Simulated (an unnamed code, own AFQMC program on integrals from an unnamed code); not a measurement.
# N₂H+ (triplet): AFQMC on the coupled-cluster ladder, cc-pVDZ

How near does AFQMC come to the top of the ladder for N₂H+ (triplet)?

Computed with the unnamed code, Gaussian basis, and an in-house AFQMC program on its integrals; all values are calculated. Level: cc-pVDZ, frozen cores.

Plan: PBE (unrestricted); r2SCAN (unrestricted); PBE0 (unrestricted); B3LYP (unrestricted); wB97M-V (unrestricted); B2PLYP (unrestricted); CCSD(T) on UHF; CCSDT(Q) on UHF; CCSD(T) on UHF; CCSD(T) on UHF; PBE (unrestricted); r2SCAN (unrestricted); PBE0 (unrestricted); B3LYP (unrestricted); wB97M-V (unrestricted); B2PLYP (unrestricted); Phaseless AFQMC, CISD trial on UHF; Free-projection AFQMC, CISD trial on UHF.

1 further run of the same task is left out (it didn't finish).

## 1. What is computed

The geometry is a PBE0/def2-TZVP stationary point (not a proven minimum) of the parent state, kept for this charge and spin.

3 atoms, charge 1, spin multiplicity 3.

Atoms are counted from 1 here; the program's logs count them from 0.

Bond lengths: N1–N2 1.165 Å, N1–H3 1.057 Å. Angles: N2–N1–H3 117.5°.

## 2. PBE (unrestricted)

Contents of in.yaml:

```yaml
crystal:
  periodic: [false, false, false]
  atoms:
    - {symbol: N, position_ang: [0.000000, -0.129220, 0.530635]}
    - {symbol: N, position_ang: [0.000000, 0.078417, -0.615382]}
    - {symbol: H, position_ang: [0.000000, 0.705987, 1.177680]}
basis:
  gaussian: {orbitals: cc-pVDZ}
total_charge: 1
magnetization: {spin_polarized: true, initial_magnetization: 2}
hamiltonian: {xc: {name: PBE}}
output: {orbitals: {seedname: orbitals}}
```

The run is started by

```console
$ dft run in.yaml --threads 1 --pin off --events-out ev --progress --plain --max-ram 5632MiB --backend cpu
```

The log of the run:

```text
Functional definition: PBE
  name "PBE"
  cite "Perdew, Burke & Ernzerhof, Phys. Rev. Lett. 77, 3865 (1996) doi:10.1103/PhysRevLett.77.3865"
  parent pbe
  parameter kappa = 0.804
  parameter beta = 0.06672455060314922
  exchange = pbe_x(kappa = kappa, mu = beta*pi^2/3)
  correlation = pbe_c(beta = beta)
319 factors; integrals over basis functions are off by at most 1.6e-3 eV
mean field evaluation 1: about -2972.0212 eV, gradient 3.4e1 eV
mean field evaluation 2: about -2961.8058 eV, gradient 5.7e1 eV
mean field evaluation 4: about -2977.0404 eV, gradient 1.5e0 eV
mean field evaluation 8: about -2977.0584 eV, gradient 5.0e-2 eV
mean field evaluation 16: about -2977.0510 eV, gradient 2.4e-5 eV
mean field evaluation 32: about -2975.2692 eV, gradient 8.8e0 eV
mean field -2977.05104425 eV, -109.4046079585 hartree, gradient 2.4e-5 eV, S^2 2.004232; 4 other end points of the search recorded, 0 dependent functions left out
reference -2977.05105770 eV, -109.4046084526 hartree; 8, 6 occupied and 25, 27 virtual orbitals, 319 factors
Total energy: -2977.05105770 eV, -109.4046084526 hartree
```

Run time: 0.75 s. Hardware: 1 thread of AMD EPYC 7R13 (Zen 3), shared host; peak memory 1.5 GiB.

From the report: ⟨S²⟩ of the determinant 2.004 (pure triplet: 2.00).

## 3. r2SCAN (unrestricted)

in.yaml: that of step 2 with these lines changed.

```diff
@@ -10,3 +10,2 @@
 magnetization: {spin_polarized: true, initial_magnetization: 2}
-hamiltonian: {xc: {name: PBE}}
-output: {orbitals: {seedname: orbitals}}
+hamiltonian: {xc: {name: r2SCAN}}
```

Launched as before.

The log of the run:

```text
Functional definition: r2SCAN
  name "r2SCAN"
  cite "Furness, Kaplan, Ning, Perdew & Sun, J. Phys. Chem. Lett. 11, 8208 (2020) doi:10.1021/acs.jpclett.0c02405"
  cite "Furness, Kaplan, Ning, Perdew & Sun, J. Phys. Chem. Lett. 11, 9248 (2020) doi:10.1021/acs.jpclett.0c03077"
  parent r2scan
  parameter k0 = 0.174
  parameter k1 = 0.065
  parameter a1 = 4.9479
  exchange = r2scan_x(k0 = k0, k1 = k1, a1 = a1)
  correlation = r2scan_c
319 factors; integrals over basis functions are off by at most 1.6e-3 eV
mean field evaluation 1: about -2974.9108 eV, gradient 3.0e1 eV
mean field evaluation 2: about -2969.4436 eV, gradient 4.6e1 eV
mean field evaluation 4: about -2978.7645 eV, gradient 1.3e0 eV
mean field evaluation 8: about -2978.7825 eV, gradient 7.9e-2 eV
mean field evaluation 16: about -2978.7801 eV, gradient 1.5e-4 eV
mean field -2978.78011632 eV, -109.4681501852 hartree, gradient 3.1e-5 eV, S^2 2.007484; 1 other end points of the search recorded, 0 dependent functions left out
reference -2978.78012046 eV, -109.4681503373 hartree; 8, 6 occupied and 25, 27 virtual orbitals, 319 factors
Total energy: -2978.78012046 eV, -109.4681503373 hartree
```

It took 0.91 s on 1 thread of AMD EPYC 7R13 (Zen 3), shared host; peak memory 1.5 GiB.

From the report: ⟨S²⟩ of the determinant 2.007 (pure triplet: 2.00).

## 4. PBE0 (unrestricted)

in.yaml: that of step 3 with these lines changed.

```diff
@@ -10,2 +10,3 @@
 magnetization: {spin_polarized: true, initial_magnetization: 2}
-hamiltonian: {xc: {name: r2SCAN}}
+hamiltonian: {xc: {name: PBE0}}
+output: {orbitals: {seedname: orbitals}}
```

Same command.

The log of the run:

```text
Functional definition: PBE0
  name "PBE0"
  cite "Adamo & Barone, J. Chem. Phys. 110, 6158 (1999) doi:10.1063/1.478522"
  cite "Perdew, Burke & Ernzerhof, Phys. Rev. Lett. 77, 3865 (1996) doi:10.1103/PhysRevLett.77.3865"
  parent pbe
  parameter a = 0.25
  parameter kappa = 0.804
  parameter beta = 0.06672455060314922
  exchange = (1 - a)*pbe_x(kappa = kappa, mu = beta*pi^2/3) + a*exact_x
  correlation = pbe_c(beta = beta)
319 factors; integrals over basis functions are off by at most 1.6e-3 eV
mean field evaluation 1: about -2973.8681 eV, gradient 2.6e1 eV
mean field evaluation 2: about -2972.2610 eV, gradient 3.4e1 eV
mean field evaluation 4: about -2976.8792 eV, gradient 1.3e0 eV
mean field evaluation 8: about -2976.9042 eV, gradient 2.2e-1 eV
mean field evaluation 16: about -2976.9061 eV, gradient 1.8e-4 eV
mean field -2976.90612561 eV, -109.3992822969 hartree, gradient 2.7e-5 eV, S^2 2.005210; 3 other end points of the search recorded, 0 dependent functions left out
reference -2976.90613554 eV, -109.3992826618 hartree; 8, 6 occupied and 25, 27 virtual orbitals, 319 factors
Total energy: -2976.90613554 eV, -109.3992826618 hartree
```

It took 0.54 s on 1 thread of AMD EPYC 7R13 (Zen 3), shared host; peak memory 1.5 GiB.

From the report: ⟨S²⟩ of the determinant 2.005 (pure triplet: 2.00).

## 5. B3LYP (unrestricted)

in.yaml: that of step 4 with these lines changed.

```diff
@@ -10,3 +10,2 @@
 magnetization: {spin_polarized: true, initial_magnetization: 2}
-hamiltonian: {xc: {name: PBE0}}
-output: {orbitals: {seedname: orbitals}}
+hamiltonian: {xc: {name: B3LYP}}
```

Same command.

The log of the run, shortened:

```text
Functional definition: B3LYP
  name "B3LYP"
  cite "Stephens, Devlin, Chabalowski & Frisch, J. Phys. Chem. 98, 11623 (1994) doi:10.1021/j100096a001"
  cite "Becke, Phys. Rev. A 38, 3098 (1988) doi:10.1103/PhysRevA.38.3098"
  cite "Lee, Yang & Parr, Phys. Rev. B 37, 785 (1988) doi:10.1103/PhysRevB.37.785"
  cite "Vosko, Wilk & Nusair, Can. J. Phys. 58, 1200 (1980) doi:10.1139/p80-159"
[...]
319 factors; integrals over basis functions are off by at most 1.6e-3 eV
[...]
mean field -2980.20094177 eV, -109.5203645573 hartree, gradient 2.7e-5 eV, S^2 2.004669; 3 other end points of the search recorded, 0 dependent functions left out
reference -2980.20104314 eV, -109.5203682826 hartree; 8, 6 occupied and 25, 27 virtual orbitals, 319 factors
Total energy: -2980.20104314 eV, -109.5203682826 hartree
```

Run time: 0.55 s. Hardware: 1 thread of AMD EPYC 7R13 (Zen 3), shared host; peak memory 1.5 GiB.

From the report: ⟨S²⟩ of the determinant 2.005 (pure triplet: 2.00).

## 6. wB97M-V (unrestricted)

in.yaml: that of step 5 with these lines changed.

```diff
@@ -10,2 +10,3 @@
 magnetization: {spin_polarized: true, initial_magnetization: 2}
-hamiltonian: {xc: {name: B3LYP}}
+hamiltonian: {xc: {name: wB97M-V}}
+output: {orbitals: {seedname: orbitals}}
```

Same command.

The log of the run, shortened:

```text
Functional definition: wB97M-V
  name "wB97M-V"
  cite "Mardirossian & Head-Gordon, J. Chem. Phys. 144, 214110 (2016) doi:10.1063/1.4952647"
  cite "Becke, J. Chem. Phys. 107, 8554 (1997) doi:10.1063/1.475007"
  cite "Vydrov & Van Voorhis, J. Chem. Phys. 133, 244103 (2010) doi:10.1063/1.3521275"
  # Of w^i u^j: cxij and so on, Table III.
[...]
  gx(w, u) = 1 - cx + cx01*u + cx10*w
  gss(w, u) = css00 + css04*u^4 + css10*w + css20*w^2 + css43*w^4*u^3
  gos(w, u) = cos00 + cos10*w + (cos20 + cos21*u)*w^2 + (cos60 + cos61*u)*w^6
[...]
      + integral(e_c_pw_mod_opposite_spin*gos(b97_w_opposite, b97_u_opposite)) + vv10(b, c)
319 factors; integrals over basis functions are off by at most 1.6e-3 eV
80 factors; integrals over basis functions are off by at most 7.3e-6 eV
[...]
mean field -2979.21980891 eV, -109.4843085898 hartree, gradient 1.7e-5 eV, S^2 2.004180; 3 other end points of the search recorded, 0 dependent functions left out
reference -2979.21982436 eV, -109.4843091576 hartree; 8, 6 occupied and 25, 27 virtual orbitals, 319 factors
Total energy: -2979.21982436 eV, -109.4843091576 hartree
```

It took 1.9 s on 1 thread of AMD EPYC 7R13 (Zen 3), shared host; peak memory 1.5 GiB.

From the report: ⟨S²⟩ of the determinant 2.004 (pure triplet: 2.00).

## 7. B2PLYP (unrestricted)

in.yaml: that of step 6 with these lines changed.

```diff
@@ -10,3 +10,3 @@
 magnetization: {spin_polarized: true, initial_magnetization: 2}
-hamiltonian: {xc: {name: wB97M-V}}
-output: {orbitals: {seedname: orbitals}}
+hamiltonian: {xc: {name: B2PLYP}}
+correlation: {electrons: outside_noble_gas}
```

Same command.

The log of the run, shortened:

```text
Functional definition: B2PLYP
  name "B2PLYP"
  cite "Grimme, J. Chem. Phys. 124, 034108 (2006) doi:10.1063/1.2148954"
  cite "Becke, Phys. Rev. A 38, 3098 (1988) doi:10.1103/PhysRevA.38.3098"
  cite "Lee, Yang & Parr, Phys. Rev. B 37, 785 (1988) doi:10.1103/PhysRevB.37.785"
[...]
319 factors; integrals over basis functions are off by at most 1.6e-3 eV
[...]
mean field -2975.15052834 eV, -109.3347652871 hartree, gradient 4.5e-6 eV, S^2 2.004190; 4 other end points of the search recorded, 0 dependent functions left out
2 core orbitals not correlated: weight in the atoms' cores, before any rotation towards them, 1.000 or more for the frozen orbitals, at most 0.000 for the correlated occupied ones
reference -2975.15059184 eV, -109.3347676208 hartree; 6, 4 occupied and 25, 27 virtual orbitals, 319 factors
second order -8.77360584 eV of doubles, -0.00000000 eV of singles
Total energy: -2977.51946542 eV, -109.4218221190 hartree
```

Wall time 0.75 s (1 thread of AMD EPYC 7R13 (Zen 3), shared host); peak memory 1.5 GiB.

From the report: ⟨S²⟩ of the determinant 2.004 (pure triplet: 2.00).

## 8. CCSD(T) on UHF

in.yaml: that of step 7 with these lines changed.

```diff
@@ -10,3 +10,2 @@
 magnetization: {spin_polarized: true, initial_magnetization: 2}
-hamiltonian: {xc: {name: B2PLYP}}
-correlation: {electrons: outside_noble_gas}
+correlation: {method: ccsd_t, electrons: outside_noble_gas, hamiltonian_folder: ham}
```

The run is started by

```console
$ dft run in.yaml --threads 1 --pin off --events-out ev --progress --plain --max-ram 16896MiB --backend cuda --devices 0, --max-vram 18GiB
```

The log of the run, shortened:

```text
Functional definition: HF
  name "HF"
  cite "Fock, Z. Phys. 61, 126 (1930) doi:10.1007/BF01340294"
  parent pbe
[...]
319 factors; integrals over basis functions are off by at most 1.6e-3 eV
[...]
mean field -2965.22399890 eV, -108.9699720585 hartree, gradient 1.9e-6 eV, S^2 2.023656; 15 other end points of the search recorded, 0 dependent functions left out
determinant -2965.22399890 eV, -108.9699720585 hartree, with singles and doubles -2972.73600716 eV, -109.2460332703 hartree
determinant -2964.46386150 eV, -108.9420375242 hartree, with singles and doubles -2971.57879117 eV, -109.2035063672 hartree
determinant -2963.87109288 eV, -108.9202536795 hartree, with singles and doubles -2971.02698883 eV, -109.1832280052 hartree
determinant -2963.28703711 eV, -108.8987900256 hartree, with singles and doubles -2971.19494100 eV, -109.1894001336 hartree
determinant -2963.24486455 eV, -108.8972402128 hartree, with singles and doubles -2970.51003813 eV, -109.1642304173 hartree
determinant -2962.66473416 eV, -108.8759208141 hartree, with singles and doubles -2970.36756604 eV, -109.1589946646 hartree
determinant -2962.45187841 eV, -108.8680985095 hartree, with singles and doubles -2970.54031452 eV, -109.1653430539 hartree
2 core orbitals not correlated: weight in the atoms' cores, before any rotation towards them, 1.000 or more for the frozen orbitals, at most 0.000 for the correlated occupied ones
reference -2965.22399890 eV, -108.9699720585 hartree; 6, 4 occupied and 25, 27 virtual orbitals, 319 factors
second order -6.51414695 eV of doubles, -0.00000000 eV of singles
cycle   1  -7.51581867 eV  change   -3.8e-3 eV  update   1.4e-2
[...]
cycle  14  -7.59496171 eV  change    7.9e-7 eV  update   3.0e-6
perturbative correction -0.29025361 eV, -0.0106666234 hartree
Total energy: -2973.10921422 eV, -109.2597483767 hartree
```

Run time: 9 s. Hardware: 1 × NVIDIA H100 80GB HBM3 with 1 thread of AMD EPYC 7R13 (Zen 3), shared host; peak host memory 1.5 GiB.

From the report: ⟨S²⟩ of the determinant 2.024 (pure triplet: 2.00); correlation -7.8852 eV; T1 0.092; largest double amplitude 0.14.

This run also writes the integrals to the folder ham.

## 9. CCSDT(Q) on UHF

in.yaml: that of step 8 with these lines changed.

```diff
@@ -10,2 +10,2 @@
 magnetization: {spin_polarized: true, initial_magnetization: 2}
-correlation: {method: ccsd_t, electrons: outside_noble_gas, hamiltonian_folder: ham}
+correlation: {method: ccsdt_q, electrons: outside_noble_gas}
```

The command is unchanged.

The log of the run, shortened:

```text
Functional definition: HF
  name "HF"
  cite "Fock, Z. Phys. 61, 126 (1930) doi:10.1007/BF01340294"
  parent pbe
[...]
599 factors; integrals over basis functions are off by at most 1.4e-7 eV
[...]
mean field -2965.22402168 eV, -108.9699728957 hartree, gradient 1.9e-6 eV, S^2 2.023656; 15 other end points of the search recorded, 0 dependent functions left out
determinant -2965.22402168 eV, -108.9699728957 hartree, with singles and doubles -2972.73601880 eV, -109.2460336981 hartree
determinant -2964.46389147 eV, -108.9420386258 hartree, with singles and doubles -2971.57881108 eV, -109.2035070987 hartree
determinant -2963.87111907 eV, -108.9202546419 hartree, with singles and doubles -2971.02700510 eV, -109.1832286029 hartree
determinant -2963.28706449 eV, -108.8987910319 hartree, with singles and doubles -2971.19495803 eV, -109.1894007592 hartree
determinant -2963.24489576 eV, -108.8972413598 hartree, with singles and doubles -2970.51005878 eV, -109.1642311761 hartree
determinant -2962.66476691 eV, -108.8759220176 hartree, with singles and doubles -2970.36758822 eV, -109.1589954795 hartree
determinant -2962.45190974 eV, -108.8680996607 hartree, with singles and doubles -2970.54033590 eV, -109.1653438398 hartree
2 core orbitals not correlated: weight in the atoms' cores, before any rotation towards them, 1.000 or more for the frozen orbitals, at most 0.000 for the correlated occupied ones
reference -2965.22402168 eV, -108.9699728957 hartree; 6, 4 occupied and 25, 27 virtual orbitals, 599 factors
second order -6.51414983 eV of doubles, -0.00000000 eV of singles
cycle   1  -6.94825435 eV  change   -4.3e-1 eV  update   8.7e-2
[...]
cycle  25  -7.96558028 eV  change   -6.7e-7 eV  update   7.7e-7
perturbative correction -0.04216550 eV, -0.0015495534 hartree
Total energy: -2973.23176746 eV, -109.2642521252 hartree
```

It took 12 s on 1 × NVIDIA H100 80GB HBM3 with 1 thread of AMD EPYC 7R13 (Zen 3), shared host; peak host memory 1.5 GiB.

From the report: ⟨S²⟩ of the determinant 2.024 (pure triplet: 2.00); correlation -8.0077 eV; T1 0.093; largest double amplitude 0.22.

## 10. CCSD(T) on UHF

in.yaml: that of step 9 with these lines changed.

```diff
@@ -7,5 +7,5 @@
 basis:
-  gaussian: {orbitals: cc-pVDZ}
+  gaussian: {orbitals: def2-TZVPP}
 total_charge: 1
 magnetization: {spin_polarized: true, initial_magnetization: 2}
-correlation: {method: ccsdt_q, electrons: outside_noble_gas}
+correlation: {method: ccsd_t, electrons: outside_noble_gas}
```

Same command.

The log of the run, shortened:

```text
Functional definition: HF
  name "HF"
  cite "Fock, Z. Phys. 61, 126 (1930) doi:10.1007/BF01340294"
  parent pbe
[...]
476 factors; integrals over basis functions are off by at most 8.2e-4 eV
[...]
mean field -2966.14666240 eV, -109.0038793169 hartree, gradient 6.6e-6 eV, S^2 2.030745; 16 other end points of the search recorded, 0 dependent functions left out
determinant -2966.14666240 eV, -109.0038793169 hartree, with singles and doubles -2975.15927129 eV, -109.3350865846 hartree
determinant -2965.73203068 eV, -108.9886418823 hartree, with singles and doubles -2975.01462632 eV, -109.3297709800 hartree
determinant -2965.39306270 eV, -108.9761850386 hartree, with singles and doubles -2974.11279605 eV, -109.2966293288 hartree
determinant -2964.81510897 eV, -108.9549456309 hartree, with singles and doubles -2973.52743267 eV, -109.2751176212 hartree
[...]
determinant -2963.59036627 eV, -108.9099371667 hartree, with singles and doubles -2972.75579965 eV, -109.2467606311 hartree
determinant -2963.35857883 eV, -108.9014191353 hartree, with singles and doubles -2973.01468874 eV, -109.2562746295 hartree
determinant -2966.14666240 eV, -109.0038793169 hartree, with singles and doubles -2975.19271660 eV, -109.3363156770 hartree
determinant -2965.73203068 eV, -108.9886418823 hartree, with singles and doubles -2975.10000575 eV, -109.3329086160 hartree
2 core orbitals not correlated: weight in the atoms' cores, before any rotation towards them, 1.000 or more for the frozen orbitals, at most 0.000 for the correlated occupied ones
reference -2966.14666240 eV, -109.0038793169 hartree; 6, 4 occupied and 68, 70 virtual orbitals, 476 factors
second order -8.05951733 eV of doubles, -0.00000000 eV of singles
cycle   1  -9.04605291 eV  change    1.3e-6 eV  update   2.8e-6
perturbative correction -0.43128823 eV, -0.0158495500 hartree
Total energy: -2975.62400355 eV, -109.3521651799 hartree
```

It took 11 s on 1 × NVIDIA H100 80GB HBM3 with 1 thread of AMD EPYC 7R13 (Zen 3), shared host; peak host memory 1.5 GiB.

From the report: ⟨S²⟩ of the determinant 2.031 (pure triplet: 2.00); correlation -9.4773 eV; T1 0.089; largest double amplitude 0.13.

## 11. CCSD(T) on UHF

in.yaml: that of step 10 with these lines changed.

```diff
@@ -7,3 +7,3 @@
 basis:
-  gaussian: {orbitals: def2-TZVPP}
+  gaussian: {orbitals: "def2-QZVPP.json"}
 total_charge: 1
```

The command is unchanged.

The log of the run, shortened:

```text
Functional definition: HF
  name "HF"
  cite "Fock, Z. Phys. 61, 126 (1930) doi:10.1007/BF01340294"
  parent pbe
[...]
895 factors; integrals over basis functions are off by at most 9.7e-4 eV
[...]
mean field -2966.28122643 eV, -109.0088244537 hartree, gradient 7.4e-6 eV, S^2 2.031814; 17 other end points of the search recorded, 0 dependent functions left out
determinant -2966.28122643 eV, -109.0088244537 hartree, with singles and doubles -2975.91391072 eV, -109.3628190719 hartree
determinant -2965.86469879 eV, -108.9935173451 hartree, with singles and doubles -2975.74811577 eV, -109.3567262201 hartree
determinant -2965.52989537 eV, -108.9812135466 hartree, with singles and doubles -2974.89370850 eV, -109.3253273319 hartree
determinant -2964.95098839 eV, -108.9599391073 hartree, with singles and doubles -2974.29702063 eV, -109.3033994572 hartree
[...]
determinant -2963.72381390 eV, -108.9148412767 hartree, with singles and doubles -2973.48804973 eV, -109.2736703249 hartree
determinant -2963.49214880 eV, -108.9063277414 hartree, with singles and doubles -2973.77998025 eV, -109.2843985737 hartree
determinant -2966.28122643 eV, -109.0088244537 hartree, with singles and doubles -2975.84408202 eV, -109.3602529147 hartree
determinant -2965.86469879 eV, -108.9935173451 hartree, with singles and doubles -2975.74612072 eV, -109.3566529033 hartree
2 core orbitals not correlated: weight in the atoms' cores, before any rotation towards them, 1.000 or more for the frozen orbitals, at most 0.000 for the correlated occupied ones
reference -2966.28122643 eV, -109.0088244537 hartree; 6, 4 occupied and 136, 138 virtual orbitals, 895 factors
second order -8.67995849 eV of doubles, -0.00000000 eV of singles
cycle   1  -9.56285778 eV  change   -2.2e-6 eV  update   3.0e-6
perturbative correction -0.47372567 eV, -0.0174090971 hartree
Total energy: -2976.31780988 eV, -109.3776620924 hartree
```

Run time: 7.5 s. Hardware: 1 × NVIDIA H100 80GB HBM3 with 1 thread of AMD EPYC 7R13 (Zen 3), shared host; peak host memory 1.5 GiB.

From the report: ⟨S²⟩ of the determinant 2.032 (pure triplet: 2.00); correlation -10.0366 eV; T1 0.088; largest double amplitude 0.12.

## 12. PBE (unrestricted)

in.yaml: that of step 11 with these lines changed.

```diff
@@ -7,5 +7,6 @@
 basis:
-  gaussian: {orbitals: "def2-QZVPP.json"}
+  gaussian: {orbitals: def2-TZVP}
 total_charge: 1
 magnetization: {spin_polarized: true, initial_magnetization: 2}
-correlation: {method: ccsd_t, electrons: outside_noble_gas}
+hamiltonian: {xc: {name: PBE}}
+output: {orbitals: {seedname: orbitals}}
```

The run is started by

```console
$ dft run in.yaml --threads 1 --pin off --events-out ev --progress --plain --max-ram 5632MiB --backend cpu
```

The log of the run:

```text
Functional definition: PBE
  name "PBE"
  cite "Perdew, Burke & Ernzerhof, Phys. Rev. Lett. 77, 3865 (1996) doi:10.1103/PhysRevLett.77.3865"
  parent pbe
  parameter kappa = 0.804
  parameter beta = 0.06672455060314922
  exchange = pbe_x(kappa = kappa, mu = beta*pi^2/3)
  correlation = pbe_c(beta = beta)
354 factors; their error is unknown
mean field evaluation 1: about -2971.2699 eV, gradient 4.3e1 eV
mean field evaluation 2: about -2958.3780 eV, gradient 6.5e1 eV
mean field evaluation 4: about -2977.8872 eV, gradient 2.5e0 eV
mean field evaluation 8: about -2977.9310 eV, gradient 5.3e-2 eV
mean field evaluation 16: about -2977.9202 eV, gradient 5.7e-4 eV
mean field evaluation 32: about -2976.5833 eV, gradient 1.0e0 eV
mean field -2977.92019778 eV, -109.4365487614 hartree, gradient 2.5e-5 eV, S^2 2.004666; 4 other end points of the search recorded, 0 dependent functions left out
reference -2977.92021699 eV, -109.4365494676 hartree; 8, 6 occupied and 60, 62 virtual orbitals, 354 factors
Total energy: -2977.92021699 eV, -109.4365494676 hartree
```

Run time: 1.5 s. Hardware: 1 thread of AMD EPYC 7R13 (Zen 3), shared host; peak memory 1.5 GiB.

From the report: ⟨S²⟩ of the determinant 2.005 (pure triplet: 2.00).

[end of part 1 of 2]
